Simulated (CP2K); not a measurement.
# SiH3Cl (chlorosilane): r2SCAN/TZV2P-MOLOPT-SCAN-GTH (core potential)

What is the energy change on altering one bond length of SiH3Cl (chlorosilane) at r2SCAN/TZV2P-MOLOPT-SCAN-GTH (core potential)? 

The results are computed with CP2K 2026.2.

**Measured values to compare with.**

From NIST CCCBDB, for the gas: dipole moment 1.31 D.

How close the calculation comes is told below.

## (1) The system as given

SiH3Cl: 5 atoms, total charge 0, spin state singlet. SMILES: `[SiH3]Cl`. The coordinates come from a PBE0-D4/def2-TZVP relaxation.

Bond lengths: Si1–Cl2 2.054 Å, Si1–H3 1.481 Å, Si1–H4 1.481 Å, Si1–H5 1.481 Å. Angles: Cl2–Si1–H3 108.5°, Cl2–Si1–H4 108.5°, Cl2–Si1–H5 108.5°, H3–Si1–H4 110.4°, H3–Si1–H5 110.4°, H4–Si1–H5 110.4°.

## (2) A single-point energy at r2SCAN/TZV2P-MOLOPT-SCAN-GTH (core potential)

calc.inp

```
&FORCE_EVAL
   METHOD Quickstep
   &DFT
      BASIS_SET_FILE_NAME BASIS_MOLOPT_UZH
      POTENTIAL_FILE_NAME POTENTIAL_UZH
      &QS
         METHOD GPW
         EPS_DEFAULT 1.0E-10
      &END
      &MGRID
         CUTOFF 550
         REL_CUTOFF 50
         NGRIDS 4
      &END
      &POISSON
         PERIODIC NONE
         POISSON_SOLVER MULTIPOLE
      &END
      &SCF
         SCF_GUESS ATOMIC
         EPS_SCF 1.0E-06
         MAX_SCF 50
         &OT
            MINIMIZER DIIS
            PRECONDITIONER FULL_ALL
         &END
         &OUTER_SCF
            EPS_SCF 1.0E-06
            MAX_SCF 10
         &END
      &END
      &XC
         &XC_FUNCTIONAL
            &MGGA_X_R2SCAN
            &END
            &MGGA_C_R2SCAN
            &END
         &END
      &END
      &PRINT
         &MOMENTS
            PERIODIC F
            REFERENCE COM
            MAX_MOMENT 1
         &END
         &MO_CUBES
            NLUMO 1
            NHOMO -1
            WRITE_CUBE F
         &END
         &HIRSHFELD OFF
         &END
      &END
   &END
   &SUBSYS
      &CELL
         ABC 9.8 9.1 9.4
         PERIODIC NONE
      &END
      &COORD
         UNIT bohr
         Si    -0.2116493     0.0351489    -0.0583925
         Cl     3.4738835    -0.9703744     0.6234206
         H     -1.7969406    -0.9227533     2.0392035
         H     -1.0104366    -1.1068126    -2.4848009
         H     -0.3605597     2.8258964    -0.1978543
      &END
      &TOPOLOGY
         &CENTER_COORDINATES
         &END
      &END
      &KIND Si
         BASIS_SET TZV2P-MOLOPT-SCAN-GTH-q4
         POTENTIAL GTH-SCAN-q4
      &END
      &KIND Cl
         BASIS_SET TZV2P-MOLOPT-SCAN-GTH-q7
         POTENTIAL GTH-SCAN-q7
      &END
      &KIND H
         BASIS_SET TZV2P-MOLOPT-SCAN-GTH-q1
         POTENTIAL GTH-SCAN-q1
      &END
   &END
&END
&GLOBAL
   PROJECT calc
   RUN_TYPE ENERGY
   PRINT_LEVEL MEDIUM
&END
```

Started as:

```bash
$ OMP_NUM_THREADS=1 cp2k.psmp calc.inp > calc.out
```

The program printed:

```text
CP2K| version string:                                       CP2K version 2026.2
[...]
 GLOBAL| Method name                                                        CP2K
[...]
 GLOBAL| Run type                                                         ENERGY
[...]
 DFT| Spin restricted Kohn-Sham (RKS) calculation                            RKS
 DFT| Multiplicity                                                             1
[...]
 DFT| Charge                                                                   0
[...]
 FUNCTIONAL| MGGA_X_R2SCAN:
[...]
 FUNCTIONAL| MGGA_C_R2SCAN:
[...]
 QS| Method:                                                                 GPW
[...]
 QS| Density cutoff [a.u.]:                                                275.0
[...]
 QS| Relative density cutoff [a.u.]:                                        25.0
[...]
                             - Atoms:                                          5
[...]
                             - Spherical basis functions:                    100
[...]
 Number of electrons:                                                         14
[...]
     1 OT DIIS     0.15E+00    2.3     0.14236552       -19.9989129045 -2.00E+01
[...]
    16 OT DIIS     0.15E+00    2.7     0.00000060       -20.7430636952 -8.44E-11
  *** SCF run converged in    16 steps ***
[...]
  Overlap energy of the core charge distribution:               0.00000003444842
  Self energy of the core charge distribution:                -48.62388327073398
  Core Hamiltonian energy:                                     11.44727311910331
  Hartree energy:                                              21.63428484711675
  Exchange-correlation energy:                                 -5.20073842513095
  Total energy:                                               -20.74306369519646
[...]
                     Mulliken Population Analysis
 #  Atom  Element  Kind  Atomic population                           Net charge
       1     Si       1          3.492320                              0.507680
       2     Cl       2          7.322658                             -0.322658
       3     H        3          1.062048                             -0.062048
       4     H        3          1.061790                             -0.061790
       5     H        3          1.061184                             -0.061184
 # Total charge                             14.000000                 -0.000000
[...]
  Dipole moment [Debye]
    X= -0.1215220E+01 Y=  0.3408740E+00 Z= -0.2285556E+00  Total=      1.2826508
[...]
 HOMO - LUMO gap [eV] :    7.467284
 ENERGY| Total FORCE_EVAL ( QS ) energy [hartree]            -20.743063695196462
[...]
```

Run time: 47 s. Hardware: 1 thread of Arm Neoverse V2, shared host; peak memory 1.1 GiB.

## (3) The distorted shape at the same level

molecule.xyz

```xyz
5

Si    -0.017442    -1.753530     0.057658
Cl     1.932858    -2.285630     0.418458
H     -0.856342    -2.260430     1.167658
H     -0.440142    -2.357830    -1.226342
H     -0.190800     1.495400    -0.104700
```

gas.inp

```
&GLOBAL
  PROJECT gas
  RUN_TYPE ENERGY
  PRINT_LEVEL MEDIUM
&END GLOBAL

&FORCE_EVAL
  METHOD QS
  &DFT
    BASIS_SET_FILE_NAME BASIS_MOLOPT_UZH
    POTENTIAL_FILE_NAME POTENTIAL_UZH
    &QS
      METHOD GPW
      EPS_DEFAULT 1.0E-10
    &END QS
    &MGRID
      CUTOFF 550
      REL_CUTOFF 50
      NGRIDS 4
    &END MGRID
    &POISSON
      PERIODIC NONE
      POISSON_SOLVER MULTIPOLE
    &END POISSON
    &SCF
      SCF_GUESS ATOMIC
      EPS_SCF 1.0E-06
      MAX_SCF 30
      &OT
        MINIMIZER CG
        PRECONDITIONER FULL_ALL
      &END OT
      &OUTER_SCF
        EPS_SCF 1.0E-06
        MAX_SCF 5
      &END OUTER_SCF
    &END SCF
    &XC
      &XC_FUNCTIONAL
        &MGGA_X_R2SCAN
        &END MGGA_X_R2SCAN
        &MGGA_C_R2SCAN
        &END MGGA_C_R2SCAN
      &END XC_FUNCTIONAL
    &END XC
    &PRINT
      &MOMENTS
        PERIODIC F
        REFERENCE COM
        MAX_MOMENT 1
      &END MOMENTS
      &MO_CUBES
        NLUMO 1
        NHOMO -1
        WRITE_CUBE F
      &END MO_CUBES
      &HIRSHFELD OFF
      &END HIRSHFELD
    &END PRINT
  &END DFT
  &SUBSYS
    &CELL
      ABC 9.8 10.9 9.4
      PERIODIC NONE
    &END CELL
    &TOPOLOGY
      COORD_FILE_NAME molecule.xyz
      COORD_FILE_FORMAT XYZ
      &CENTER_COORDINATES
      &END CENTER_COORDINATES
    &END TOPOLOGY
    &KIND Si
      BASIS_SET TZV2P-MOLOPT-SCAN-GTH-q4
      POTENTIAL GTH-SCAN-q4
    &END KIND
    &KIND Cl
      BASIS_SET TZV2P-MOLOPT-SCAN-GTH-q7
      POTENTIAL GTH-SCAN-q7
    &END KIND
    &KIND H
      BASIS_SET TZV2P-MOLOPT-SCAN-GTH-q1
      POTENTIAL GTH-SCAN-q1
    &END KIND
  &END SUBSYS
&END FORCE_EVAL
```

Started as:

```bash
$ OMP_NUM_THREADS=1 cp2k.psmp -i gas.inp > gas.out 2>&1
```

The program printed (excerpt; [...] marks lines left out):

```text
CP2K| version string:                                       CP2K version 2026.2
[...]
 GLOBAL| Method name                                                        CP2K
[...]
 GLOBAL| Run type                                                         ENERGY
[...]
 DFT| Spin restricted Kohn-Sham (RKS) calculation                            RKS
 DFT| Multiplicity                                                             1
[...]
 DFT| Charge                                                                   0
[...]
 FUNCTIONAL| MGGA_X_R2SCAN:
[...]
 FUNCTIONAL| MGGA_C_R2SCAN:
[...]
 QS| Method:                                                                 GPW
[...]
 QS| Density cutoff [a.u.]:                                                275.0
[...]
 QS| Relative density cutoff [a.u.]:                                        25.0
[...]
                             - Atoms:                                          5
[...]
                             - Spherical basis functions:                    100
[...]
 Number of electrons:                                                         14
[...]
     1 OT CG       0.15E+00    3.0     0.22990191       -18.7032509634 -1.87E+01
[...]
    26 OT CG       0.76E-01    3.2     0.00000079       -20.5783039673 -9.69E-11
  *** SCF run converged in    26 steps ***
[...]
  Overlap energy of the core charge distribution:               0.00000002317976
  Self energy of the core charge distribution:                -48.62388327073398
  Core Hamiltonian energy:                                     11.19731662950177
  Hartree energy:                                              21.87259850386927
  Exchange-correlation energy:                                 -5.02433585312235
  Total energy:                                               -20.57830396730554
[...]
                     Mulliken Population Analysis
 #  Atom  Element  Kind  Atomic population                           Net charge
       1     Si       1          3.579209                              0.420791
       2     Cl       2          7.245426                             -0.245426
       3     H        3          1.036217                             -0.036217
       4     H        3          1.036093                             -0.036093
[...]
 HOMO - LUMO gap [eV] :    1.492231
 ENERGY| Total FORCE_EVAL ( QS ) energy [hartree]            -20.578303967305537
[...]
```

Wall time 2.2 min (1 thread of Arm Neoverse V2, shared host); peak memory 1.3 GiB.

## (4) What came out

Level: r2SCAN/TZV2P-MOLOPT-SCAN-GTH (core potential).

| quantity | value |
| --- | --- |
| first shape: total energy | -20.74306 Eh |
| first shape: dipole moment | 1.28 D |
| first shape: HOMO energy | -7.98 eV |
| first shape: LUMO energy | -0.51 eV |
| first shape: HOMO–LUMO gap | 7.47 eV |
| distorted shape: total energy | -20.57830 Eh |
| distorted shape: dipole moment | 2.00 D |
| distorted shape: HOMO energy | -6.00 eV |
| distorted shape: LUMO energy | -4.51 eV |
| distorted shape: HOMO–LUMO gap | 1.49 eV |
| energy change with the Si1–H5 bond stretched from 1.481 to 3.258 Å | 4.483 eV |

**Reading.** One bond (distorted shape) is far stretched, which a spin-restricted single reference describes badly; a broken-symmetry solution may lie lower. With the Si1–H5 bond stretched from 1.481 to 3.258 Å the energy rises by 4.48 eV (433 kJ/mol). The first shape isn't relaxed at this level, so the change isn't measured from a minimum. A restricted reference can't describe the breaking bond well at this length. Experiment gives 1.31 D for the dipole moment (NIST CCCBDB), so the computed value is 0.03 D (2.1 %) too low.
